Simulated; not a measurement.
# C3H4ClF: a spread of methods and bases, part 2 of 2

Gaussian basis; the settings change from run to run.

### Step 6. PBE-QIDH/aug-cc-pVTZ

File in.yaml:

```yaml
crystal:
  periodic: [false, false, false]
  atoms:
    - {symbol: C, position_ang: [0.203481, 0.490855, 1.313837]}
    - {symbol: C, position_ang: [-0.484782, -0.025217, 0.309168]}
    - {symbol: C, position_ang: [0.129959, -0.455284, -0.972897]}
    - {symbol: F, position_ang: [1.471554, -0.261972, -0.983433]}
    - {symbol: Cl, position_ang: [-0.593005, 0.460345, -2.332146]}
    - {symbol: H, position_ang: [1.274817, 0.635975, 1.248861]}
    - {symbol: H, position_ang: [-0.290237, 0.785109, 2.231497]}
    - {symbol: H, position_ang: [-1.558504, -0.169995, 0.367110]}
    - {symbol: H, position_ang: [-0.064783, -1.505915, -1.199198]}
basis:
  gaussian: {orbitals: aug-cc-pVTZ}
hamiltonian: {xc: {name: PBE-QIDH}}
output: {forces: true}
```

The run is started by

```console
> dft run in.yaml --threads 2 --pin off --events-out ev --progress --plain --max-ram 4352MiB
```

Log:

```text
Functional definition: PBE-QIDH
  name "PBE-QIDH"
  cite "Brémond, Sancho-García, Pérez-Jiménez & Adamo, J. Chem. Phys. 141, 031101 (2014) doi:10.1063/1.4890314"
  cite "Perdew, Burke & Ernzerhof, Phys. Rev. Lett. 77, 3865 (1996) doi:10.1103/PhysRevLett.77.3865"
  parameter a = 3^(-1/3)
  parameter c = 1/3
  exchange = (1 - a)*pbe_x + a*exact_x
  correlation = (1 - c)*pbe_c + c*(mp2_os + mp2_ss)
1891 factors; integrals over basis functions are off by at most 9.8e-4 eV
mean field evaluation 1: about -18391.4014 eV, gradient 3.8e1 eV
mean field evaluation 2: about -18391.5050 eV, gradient 3.8e1 eV
mean field evaluation 4: about -18394.6640 eV, gradient 3.5e0 eV
mean field evaluation 8: about -18394.6931 eV, gradient 2.7e-1 eV
mean field evaluation 16: about -18394.6933 eV, gradient 2.3e-4 eV
mean field -18394.69332282 eV, -675.9925112426 hartree, gradient 5.5e-6 eV, S^2 0.000000; 0 other end points of the search recorded, 0 dependent functions left out
9 core orbitals not correlated: weight in the atoms' cores, before any rotation towards them, 1.000 or more for the frozen orbitals, at most 0.000 for the correlated occupied ones
reference -18394.69334156 eV, -675.9925119312 hartree; 15, 15 occupied and 302, 302 virtual orbitals, 1891 factors
second order -28.91646316 eV of doubles, -0.00000000 eV of singles
the calculation of the forces begins
Total energy: -18404.33216261 eV, -676.3467320715 hartree
Atom 0 at     0.203481     0.490855     1.313837 Å, force     0.103036     0.052057     0.096151 eV/Å
Atom 1 at    -0.484782    -0.025217     0.309168 Å, force    -0.116735    -0.009634    -0.051039 eV/Å
Atom 2 at     0.129959    -0.455284    -0.972897 Å, force     0.051288    -0.106857    -0.078261 eV/Å
Atom 3 at     1.471554    -0.261972    -0.983433 Å, force    -0.262421    -0.000114     0.006530 eV/Å
Atom 4 at    -0.593005     0.460345    -2.332146 Å, force     0.104368    -0.095488     0.170120 eV/Å
Atom 5 at     1.274817     0.635975     1.248861 Å, force    -0.183292    -0.034127    -0.012925 eV/Å
Atom 6 at    -0.290237     0.785109     2.231497 Å, force     0.063822    -0.060686    -0.167074 eV/Å
Atom 7 at    -1.558504    -0.169995     0.367110 Å, force     0.186009     0.031975    -0.005805 eV/Å
Atom 8 at    -0.064783    -1.505915    -1.199198 Å, force     0.053925     0.222873     0.042304 eV/Å
Dipole moment:    -0.175364    -0.185885     0.350969 e Å
```

Run time: 43 s. Hardware: 2 threads of AMD EPYC 7B13, shared host; peak memory 1.4 GiB.

Largest force 0.263 eV/Å, dipole 2.09 D.

### Step 7. B2PLYP/def2-SVPD

Options: atoms shaken by 0.03 Å, density fitting with cc-pVTZ-jkfit.

File in.yaml:

```yaml
crystal:
  periodic: [false, false, false]
  atoms:
    - {symbol: C, position_ang: [0.217416, 0.453768, 1.317337]}
    - {symbol: C, position_ang: [-0.440338, -0.041712, 0.332459]}
    - {symbol: C, position_ang: [0.105392, -0.455417, -0.937495]}
    - {symbol: F, position_ang: [1.471959, -0.303924, -1.032959]}
    - {symbol: Cl, position_ang: [-0.604661, 0.471181, -2.329344]}
    - {symbol: H, position_ang: [1.321506, 0.680876, 1.191774]}
    - {symbol: H, position_ang: [-0.312069, 0.770125, 2.249598]}
    - {symbol: H, position_ang: [-1.572927, -0.132784, 0.310797]}
    - {symbol: H, position_ang: [-0.110962, -1.474265, -1.171887]}
basis:
  gaussian: {orbitals: def2-SVPD, fitting: {mean_field: cc-pVTZ-jkfit}}
hamiltonian: {xc: {name: B2PLYP}}
output: {forces: true}
```

Launched as before.

Log:

```text
Functional definition: B2PLYP
  name "B2PLYP"
  cite "Grimme, J. Chem. Phys. 124, 034108 (2006) doi:10.1063/1.2148954"
  cite "Becke, Phys. Rev. A 38, 3098 (1988) doi:10.1103/PhysRevA.38.3098"
  cite "Lee, Yang & Parr, Phys. Rev. B 37, 785 (1988) doi:10.1103/PhysRevB.37.785"
  parameter a = 0.53
  parameter c = 0.27
  exchange = (1 - a)*b88_x + a*exact_x
  correlation = (1 - c)*lyp_c + c*(mp2_os + mp2_ss)
557 factors; integrals over basis functions are off by at most 2.6e-1 eV
mean field evaluation 1: about -18388.0354 eV, gradient 3.5e1 eV
mean field evaluation 2: about -18388.0366 eV, gradient 3.5e1 eV
mean field evaluation 4: about -18390.7120 eV, gradient 4.0e0 eV
mean field evaluation 8: about -18390.7430 eV, gradient 8.5e-2 eV
mean field evaluation 16: about -18390.7430 eV, gradient 7.6e-6 eV
mean field -18390.74300115 eV, -675.8473395990 hartree, gradient 7.6e-6 eV, S^2 0.000000; 0 other end points of the search recorded, 0 dependent functions left out
9 core orbitals not correlated: weight in the atoms' cores, before any rotation towards them, 1.000 or more for the frozen orbitals, at most 0.000 for the correlated occupied ones
reference -18390.74316541 eV, -675.8473456352 hartree; 15, 15 occupied and 118, 118 virtual orbitals, 557 factors
second order -25.25359767 eV of doubles, -0.00000000 eV of singles
the calculation of the forces begins
Total energy: -18397.56163678 eV, -676.0979198363 hartree
Atom 0 at     0.217416     0.453768     1.317337 Å, force     2.540206     2.151268     3.091720 eV/Å
Atom 1 at    -0.440338    -0.041712     0.332459 Å, force    -3.977950    -0.769531    -1.841896 eV/Å
Atom 2 at     0.105392    -0.455417    -0.937495 Å, force     1.338046     0.337411    -1.579283 eV/Å
Atom 3 at     1.471959    -0.303924    -1.032959 Å, force    -0.130685     0.005555     0.284164 eV/Å
Atom 4 at    -0.604661     0.471181    -2.329344 Å, force    -0.161378     0.093799     0.065059 eV/Å
Atom 5 at     1.321506     0.680876     1.191774 Å, force    -1.283963    -0.451412     0.462730 eV/Å
Atom 6 at    -0.312069     0.770125     2.249598 Å, force     0.633521    -0.256696    -0.719048 eV/Å
Atom 7 at    -1.572927    -0.132784     0.310797 Å, force     1.290471    -0.055311     0.436474 eV/Å
Atom 8 at    -0.110962    -1.474265    -1.171887 Å, force    -0.248269    -1.055083    -0.199922 eV/Å
Dipole moment:    -0.199982    -0.159438     0.387455 e Å
```

Wall time 6 s (2 threads of AMD EPYC 7B13, shared host).

Largest force 4.543 eV/Å, dipole 2.23 D.

### Step 8. RPBE/aug-pcseg-2

This run has charge +1, multiplicity 2, finite nuclei, D3(BJ) with three-body dispersion.

File in.yaml:

```yaml
crystal:
  periodic: [false, false, false]
  atoms:
    - {symbol: C, position_ang: [0.203481, 0.490855, 1.313837]}
    - {symbol: C, position_ang: [-0.484782, -0.025217, 0.309168]}
    - {symbol: C, position_ang: [0.129959, -0.455284, -0.972897]}
    - {symbol: F, position_ang: [1.471554, -0.261972, -0.983433]}
    - {symbol: Cl, position_ang: [-0.593005, 0.460345, -2.332146]}
    - {symbol: H, position_ang: [1.274817, 0.635975, 1.248861]}
    - {symbol: H, position_ang: [-0.290237, 0.785109, 2.231497]}
    - {symbol: H, position_ang: [-1.558504, -0.169995, 0.367110]}
    - {symbol: H, position_ang: [-0.064783, -1.505915, -1.199198]}
basis:
  gaussian: {orbitals: aug-pcseg-2, nuclear_model: gaussian}
total_charge: 1
magnetization: {spin_polarized: true, initial_magnetization: 1}
hamiltonian: {xc: {name: RPBE}, dispersion: d3bjatm}
```

Launched as before.

Log:

```text
Functional definition: RPBE
  name "RPBE"
  cite "Hammer, Hansen & Nørskov, Phys. Rev. B 59, 7413 (1999) doi:10.1103/PhysRevB.59.7413"
  cite "Perdew, Burke & Ernzerhof, Phys. Rev. Lett. 77, 3865 (1996) doi:10.1103/PhysRevLett.77.3865"
  parameter kappa = 0.804
  parameter beta = 0.06672455060314922
  exchange = rpbe_x(kappa = kappa, mu = beta*pi^2/3)
  correlation = pbe_c(beta = beta)
1370 factors; their error is unknown
mean field evaluation 1: about -18381.5489 eV, gradient 7.1e1 eV
mean field evaluation 2: about -18137.1576 eV, gradient 2.1e2 eV
mean field evaluation 4: about -18401.5220 eV, gradient 3.4e1 eV
mean field evaluation 8: about -18406.5681 eV, gradient 2.4e0 eV
mean field evaluation 16: about -18406.6040 eV, gradient 1.6e-1 eV
mean field evaluation 32: about -18406.5406 eV, gradient 2.4e-5 eV
mean field evaluation 64: about -18405.1395 eV, gradient 1.3e1 eV
mean field evaluation 96: about -18406.4263 eV, gradient 3.3e0 eV
mean field -18406.54060653 eV, -676.4278908887 hartree, gradient 8.7e-6 eV, S^2 0.753458; 8 other end points of the search recorded, 0 dependent functions left out
reference -18406.54066115 eV, -676.4278928959 hartree; 24, 23 occupied and 302, 303 virtual orbitals, 1370 factors
Total energy: -18407.48553196 eV, -676.4626162576 hartree
```

Wall time 90 s (2 threads of AMD EPYC 7B13, shared host); peak memory 1.6 GiB.

⟨S²⟩ 0.753.

### Step 9. HSE06/def2-SVPD

Options: charge -1, multiplicity 2, atoms shaken by 0.08 Å, density fitting with cc-pVTZ-jkfit, D3(BJ) with three-body dispersion.

File in.yaml:

```yaml
crystal:
  periodic: [false, false, false]
  atoms:
    - {symbol: C, position_ang: [0.151339, 0.450976, 1.260168]}
    - {symbol: C, position_ang: [-0.461990, -0.034241, 0.175311]}
    - {symbol: C, position_ang: [0.081502, -0.527303, -1.022257]}
    - {symbol: F, position_ang: [1.413521, -0.343433, -1.044234]}
    - {symbol: Cl, position_ang: [-0.453408, 0.553586, -2.314026]}
    - {symbol: H, position_ang: [1.398252, 0.759708, 1.424345]}
    - {symbol: H, position_ang: [-0.215864, 0.718629, 2.301945]}
    - {symbol: H, position_ang: [-1.467865, -0.181685, 0.313729]}
    - {symbol: H, position_ang: [-0.034242, -1.668077, -1.228147]}
basis:
  gaussian: {orbitals: def2-SVPD, fitting: {mean_field: cc-pVTZ-jkfit}}
total_charge: -1
magnetization: {spin_polarized: true, initial_magnetization: 1}
hamiltonian: {xc: {name: HSE06}, dispersion: d3bjatm}
```

Launched as before.

Log:

```text
Functional definition: HSE06
  name "HSE06"
  cite "Heyd, Scuseria & Ernzerhof, J. Chem. Phys. 118, 8207 (2003) doi:10.1063/1.1564060"
  cite "Krukau, Vydrov, Izmaylov & Scuseria, J. Chem. Phys. 125, 224106 (2006) doi:10.1063/1.2404663"
  cite "Heyd & Scuseria, J. Chem. Phys. 120, 7274 (2004) doi:10.1063/1.1668634"
  cite "Ernzerhof & Perdew, J. Chem. Phys. 109, 3313 (1998) doi:10.1063/1.476928"
  cite "Perdew, Burke & Ernzerhof, Phys. Rev. Lett. 77, 3865 (1996) doi:10.1103/PhysRevLett.77.3865"
  parent pbe
  parameter a = 0.25
  parameter omega = 0.11/bohr
  # The whole range is PBE's own exchange, as in plane waves. The composition of these papers is wPBEh.
  exchange = pbe_x - a*pbe_x_sr(omega) + a*exact_x_sr(omega)
  correlation = pbe_c
557 factors; integrals over basis functions are off by at most 2.5e-1 eV
557 factors; integrals over basis functions are off by at most 3.7e-7 eV
mean field evaluation 1: about -18388.4337 eV, gradient 3.2e1 eV
mean field evaluation 2: about -18365.4385 eV, gradient 6.7e1 eV
mean field evaluation 4: about -18393.6535 eV, gradient 7.0e0 eV
mean field evaluation 8: about -18393.8896 eV, gradient 1.7e-1 eV
mean field evaluation 16: about -18393.8856 eV, gradient 5.5e-4 eV
mean field evaluation 32: about -18393.7339 eV, gradient 9.6e-1 eV
mean field -18393.88561086 eV, -675.9628283756 hartree, gradient 2.0e-5 eV, S^2 0.753834; 5 other end points of the search recorded, 0 dependent functions left out
reference -18393.88565518 eV, -675.9628300044 hartree; 25, 24 occupied and 117, 118 virtual orbitals, 557 factors
Total energy: -18394.00126205 eV, -675.9670784786 hartree
```

It took 8 s on 2 threads of AMD EPYC 7B13, shared host; peak memory 0.54 GiB.

⟨S²⟩ 0.754.

### Step 10. All runs side by side

| level | charge | multiplicity | geometry | functions | energy (eV) | time |
| --- | --- | --- | --- | --- | --- | --- |
| B97M-V/ANO-RCC-VTZP | 0 | 1 | relaxed | 210 | -18456.045 | 13 s |
| BHLYP/6-31G | 0 | 1 | relaxed | 57 | -18446.752 | 3.6 s |
| PBE/cc-pVDZ | 0 | 1 | shaken | 94 | -18403.383 | 1.1 s |
| r2SCANh/def2-TZVPD | 0 | 1 | shaken | 233 | -18413.002 | 6.5 s |
| PBE-QIDH/aug-cc-pVTZ | 0 | 1 | relaxed | 326 | -18404.332 | 43 s |
| B2PLYP/def2-SVPD | 0 | 1 | shaken | 142 | -18397.562 | 6 s |
| RPBE/aug-pcseg-2 | 1 | 2 | relaxed | 326 | -18407.486 | 90 s |
| HSE06/def2-SVPD | -1 | 2 | shaken | 142 | -18394.001 | 8 s |

### Step 11. Results

This closing draws on all 2 parts.

| quantity | value |
| --- | --- |
| runs | 8 |
| quickest | PBE/cc-pVDZ, 1.1 s |
| slowest | RPBE/aug-pcseg-2, 90 s |
| spread of total energies, same state and geometry | 51.7 eV |
| dipole, same state and geometry | 2.09 to 2.61 D |

Run time spans a factor of 81, from PBE/cc-pVDZ to RPBE/aug-pcseg-2. The jobs differ in tasks and options as well as level. Total energies at one charge and spin differ by 52 eV between levels, so only differences within one level mean anything. Some of these runs are scalar-relativistic and others not, which shifts the totals of all-electron atoms past neon by eV; core potentials, where a basis has them, take the core out of the total altogether. At the PBE0-D4/def2-TZVP geometry and in the same state, runs without warnings or point charges leave forces up to 2.19 eV/Å (BHLYP/6-31G), against 4.5 eV/Å where the atoms were moved.
